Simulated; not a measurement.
# C₂H (doublet): one geometry, many settings at distance C1–H3 = 1.720 Å, part 2 of 2

Gaussian basis; the settings change from run to run.

### 9 CCSDT(Q) on ROHF/6-31G

File in.yaml:

```yaml
crystal:
  periodic: [false, false, false]
  atoms:
    - {symbol: C, position_ang: [0.000000, 0.000000, -0.173261]}
    - {symbol: C, position_ang: [0.000000, 0.000000, -1.373477]}
    - {symbol: H, position_ang: [0.000000, 0.000000, 1.546739]}
basis:
  gaussian: {orbitals: 6-31G, fitting: {mean_field: def2-universal-jkfit}}
magnetization: {spin_polarized: false, initial_magnetization: 1}
correlation: {method: ccsdt_q, electrons: all, diis_vectors: 4}
output: {forces: true}
```

The run is started by

```bash
dft run in.yaml --threads 1 --pin off --events-out ev --progress --plain --max-ram 2393MiB
```

The program printed:

```text
Functional definition: HF
  name "HF"
  cite "Fock, Z. Phys. 61, 126 (1930) doi:10.1007/BF01340294"
  parent pbe
  exchange = exact_x
  correlation = 0
168 factors; integrals over basis functions are off by at most 1.2e-1 eV
mean field evaluation 1: about -2065.1046 eV, gradient 1.3e1 eV
mean field evaluation 2: about -2066.6448 eV, gradient 9.6e0 eV
mean field evaluation 4: about -2067.3797 eV, gradient 2.0e0 eV
mean field evaluation 8: about -2067.3993 eV, gradient 7.0e-7 eV
mean field evaluation 16: about -2067.0163 eV, gradient 1.1e0 eV
mean field evaluation 32: about -2066.3598 eV, gradient 1.6e1 eV
mean field evaluation 64: about -2067.0327 eV, gradient 6.8e-2 eV
mean field -2067.39929120 eV, -75.9755226179 hartree, gradient 7.0e-7 eV, S^2 0.750000; 5 other end points of the search recorded, 0 dependent functions left out
mean field evaluation 96: about -2068.0813 eV, gradient 4.3e0 eV
mean field evaluation 128: about -2068.4239 eV, gradient 9.0e-1 eV
determinant -2067.39929120 eV, -75.9755226179 hartree, with singles and doubles -2073.29029069 eV, -76.1920128561 hartree
determinant -2067.03274378 eV, -75.9620522488 hartree, with singles and doubles -2072.07417833 eV, -76.1473215512 hartree
unrestricted determinant -2068.44766893 eV, -76.0140497891 hartree, S^2 1.7495
reference -2067.39929120 eV, -75.9755226179 hartree; 7, 6 occupied and 13, 14 virtual orbitals, 168 factors
second order -5.08596628 eV of doubles, -0.05091420 eV of singles
cycle   1  -5.24235411 eV  change   -1.0e-1 eV  update   1.0e-1
cycle   2  -5.72036899 eV  change   -4.8e-1 eV  update   5.8e-2
cycle   3  -6.06842600 eV  change   -3.5e-1 eV  update   3.5e-2
cycle   4  -6.07636339 eV  change   -7.9e-3 eV  update   1.4e-2
cycle   5  -6.09254540 eV  change   -1.6e-2 eV  update   9.9e-3
cycle   6  -6.10577733 eV  change   -1.3e-2 eV  update   5.8e-3
cycle   7  -6.11316355 eV  change   -7.4e-3 eV  update   4.1e-3
cycle   8  -6.11656052 eV  change   -3.4e-3 eV  update   2.7e-3
cycle   9  -6.11881363 eV  change   -2.3e-3 eV  update   1.7e-3
cycle  10  -6.11933420 eV  change   -5.2e-4 eV  update   1.1e-3
cycle  11  -6.12077002 eV  change   -1.4e-3 eV  update   6.7e-4
cycle  12  -6.12206621 eV  change   -1.3e-3 eV  update   5.0e-4
cycle  13  -6.12276654 eV  change   -7.0e-4 eV  update   3.2e-4
cycle  14  -6.12318481 eV  change   -4.2e-4 eV  update   2.3e-4
cycle  15  -6.12323072 eV  change   -4.6e-5 eV  update   1.6e-4
cycle  16  -6.12318446 eV  change    4.6e-5 eV  update   1.2e-4
cycle  17  -6.12308962 eV  change    9.5e-5 eV  update   9.0e-5
cycle  18  -6.12311165 eV  change   -2.2e-5 eV  update   6.2e-5
cycle  19  -6.12318834 eV  change   -7.7e-5 eV  update   4.5e-5
cycle  20  -6.12325835 eV  change   -7.0e-5 eV  update   2.9e-5
cycle  21  -6.12332038 eV  change   -6.2e-5 eV  update   2.1e-5
cycle  22  -6.12336305 eV  change   -4.3e-5 eV  update   1.6e-5
cycle  23  -6.12337773 eV  change   -1.5e-5 eV  update   1.1e-5
cycle  24  -6.12338046 eV  change   -2.7e-6 eV  update   8.2e-6
cycle  25  -6.12337575 eV  change    4.7e-6 eV  update   5.6e-6
cycle  26  -6.12337053 eV  change    5.2e-6 eV  update   4.3e-6
cycle  27  -6.12336629 eV  change    4.2e-6 eV  update   3.3e-6
cycle  28  -6.12336715 eV  change   -8.6e-7 eV  update   2.4e-6
cycle  29  -6.12336987 eV  change   -2.7e-6 eV  update   1.8e-6
cycle  30  -6.12337382 eV  change   -3.9e-6 eV  update   1.3e-6
cycle  31  -6.12337727 eV  change   -3.5e-6 eV  update   9.3e-7
cycle  32  -6.12337866 eV  change   -1.4e-6 eV  update   6.1e-7
cycle  33  -6.12337918 eV  change   -5.2e-7 eV  update   4.6e-7
perturbative correction -0.02878661 eV, -0.0010578884 hartree
the calculation of the forces begins
Total energy: -2073.55145698 eV, -76.2016105405 hartree
Atom 0 at     0.000000     0.000000    -0.173261 Å, force    -0.000000     0.000000     9.314593 eV/Å
Atom 1 at     0.000000     0.000000    -1.373477 Å, force     0.000000    -0.000000    -4.815498 eV/Å
Atom 2 at     0.000000     0.000000     1.546739 Å, force    -0.000000     0.000000    -4.499094 eV/Å
Dipole moment:    -0.000000     0.000000     0.207261 e Å
```

Run time: 27 s. Hardware: 1 thread of Arm Neoverse V2, shared host; peak memory 0.42 GiB.

From the report: correlation -6.1522 eV; T1 0.030; largest double amplitude 0.16.

### 10 CCSDT on ROHF/def2-mTZVP

File in.yaml:

```yaml
crystal:
  periodic: [false, false, false]
  atoms:
    - {symbol: C, position_ang: [0.000000, 0.000000, -0.173261]}
    - {symbol: C, position_ang: [0.000000, 0.000000, -1.373477]}
    - {symbol: H, position_ang: [0.000000, 0.000000, 1.546739]}
basis:
  gaussian: {orbitals: def2-mTZVP}
magnetization: {spin_polarized: false, initial_magnetization: 1}
correlation: {method: ccsdt, electrons: outside_noble_gas}
scf: {lower_state_search: off}
output: {forces: true}
```

The command is unchanged.

The program printed:

```text
Functional definition: HF
  name "HF"
  cite "Fock, Z. Phys. 61, 126 (1930) doi:10.1007/BF01340294"
  parent pbe
  exchange = exact_x
  correlation = 0
these checks for a lower state are left out or cut short: starts, cluster_reference, orbital_swaps, neighbouring_geometries, increment
681 factors; integrals over basis functions are off by at most 1.5e-7 eV
mean field evaluation 1: about -2066.0577 eV, gradient 1.9e1 eV
mean field evaluation 2: about -2066.0633 eV, gradient 1.9e1 eV
mean field evaluation 4: about -2068.6183 eV, gradient 4.4e0 eV
mean field evaluation 8: about -2068.8524 eV, gradient 5.8e-2 eV
mean field -2068.85240649 eV, -76.0289236201 hartree, gradient 2.6e-6 eV, S^2 0.750000; 0 other end points of the search recorded, 0 dependent functions left out
2 core orbitals not correlated: weight in the atoms' cores, before any rotation towards them, 1.000 or more for the frozen orbitals, at most 0.000 for the correlated occupied ones
reference -2068.85240649 eV, -76.0289236201 hartree; 5, 4 occupied and 34, 35 virtual orbitals, 681 factors
second order -6.75147230 eV of doubles, -0.06234066 eV of singles
cycle   1  -6.86990659 eV  change   -5.3e-2 eV  update   1.1e-1
cycle   2  -7.43051078 eV  change   -5.6e-1 eV  update   6.1e-2
cycle   3  -7.87901667 eV  change   -4.5e-1 eV  update   3.5e-2
cycle   4  -7.85315056 eV  change    2.6e-2 eV  update   1.4e-2
cycle   5  -7.84731187 eV  change    5.8e-3 eV  update   1.0e-2
cycle   6  -7.86437334 eV  change   -1.7e-2 eV  update   5.6e-3
cycle   7  -7.88026256 eV  change   -1.6e-2 eV  update   4.2e-3
cycle   8  -7.87557263 eV  change    4.7e-3 eV  update   2.3e-3
cycle   9  -7.87969271 eV  change   -4.1e-3 eV  update   1.4e-3
cycle  10  -7.87998524 eV  change   -2.9e-4 eV  update   7.7e-4
cycle  11  -7.88071142 eV  change   -7.3e-4 eV  update   4.4e-4
cycle  12  -7.88101697 eV  change   -3.1e-4 eV  update   2.8e-4
cycle  13  -7.88111217 eV  change   -9.5e-5 eV  update   1.9e-4
cycle  14  -7.88128660 eV  change   -1.7e-4 eV  update   1.0e-4
cycle  15  -7.88135605 eV  change   -6.9e-5 eV  update   4.9e-5
cycle  16  -7.88133517 eV  change    2.1e-5 eV  update   3.1e-5
cycle  17  -7.88129584 eV  change    3.9e-5 eV  update   1.4e-5
cycle  18  -7.88127681 eV  change    1.9e-5 eV  update   8.8e-6
cycle  19  -7.88126251 eV  change    1.4e-5 eV  update   4.7e-6
cycle  20  -7.88126295 eV  change   -4.4e-7 eV  update   2.7e-6
cycle  21  -7.88126480 eV  change   -1.9e-6 eV  update   1.5e-6
cycle  22  -7.88126645 eV  change   -1.6e-6 eV  update   8.1e-7
cycle  23  -7.88126752 eV  change   -1.1e-6 eV  update   5.0e-7
cycle  24  -7.88126771 eV  change   -1.9e-7 eV  update   2.7e-7
the calculation of the forces begins
mean field evaluation 16: about -2068.8524 eV, gradient 2.6e-6 eV
Total energy: -2076.73367420 eV, -76.3185548661 hartree
Atom 0 at     0.000000     0.000000    -0.173261 Å, force    -0.000000     0.000000     6.844430 eV/Å
Atom 1 at     0.000000     0.000000    -1.373477 Å, force     0.000000     0.000000    -2.211510 eV/Å
Atom 2 at     0.000000     0.000000     1.546739 Å, force    -0.000000    -0.000000    -4.632921 eV/Å
Dipole moment:    -0.000000     0.000000     0.262857 e Å
Checks for a lower state left out: starts, cluster_reference, orbital_swaps, neighbouring_geometries, increment
```

It took 79 s on 1 thread of Arm Neoverse V2, shared host; peak memory 0.88 GiB.

From the report: correlation -7.8813 eV; T1 0.035; largest double amplitude 0.13.

### 11 All runs side by side

Where basis and cores are those of an earlier FCI/6-31G run (-2073.4873 eV), and the state is the same kind, the miss against it is given. † marks a result that the program doubts.

```
                                                             level         correlated  functions  energy (eV)  from FCI (meV)    time
                                                       HF/def2-SVP                            33   -2066.6700                  0.15 s
                                                 MP2 on ROHF/6-31G            valence         20   -2072.4714          1016.0  0.15 s
                                                CASCI(3,8)/6-31G †                            20   -2068.1065          5380.8  0.12 s
                                              CCSDTQ on UHF/STO-3G  outside noble gas         11   -2044.9324                    10 s
                                               CASCI(5,4)/def2-SVP                            33   -2066.6801                  0.15 s
                                    MRCISD+Q(relaxed)(3,5)/6-31G †                all         20   -2073.5679                     2 s
CASSCF(3,2)/def2-mTZVP (lowest root of an average, relativity set)                            41   -2069.5464                   2.1 s
                                            CCSDT(Q) on ROHF/6-31G                all         20   -2073.5515                    27 s
                                          CCSDT on ROHF/def2-mTZVP  outside noble gas         41   -2076.7337                    79 s
```

### 12 Results

What follows sums up all 2 parts.

| quantity | value |
| --- | --- |
| runs | 9 |
| quickest | CASCI(3,8)/6-31G †, 0.12 s |
| slowest | CCSDT on ROHF/def2-mTZVP, 79 s |

In words: Total energies in different bases, with other cores or another treatment of relativity can't be set against each other. CCSDT on ROHF/def2-mTZVP took 659 times as long as CASCI(3,8)/6-31G †; the jobs differ in more than the method. Hartree-Fock, CASSCF and CASCI lack dynamic correlation by design.
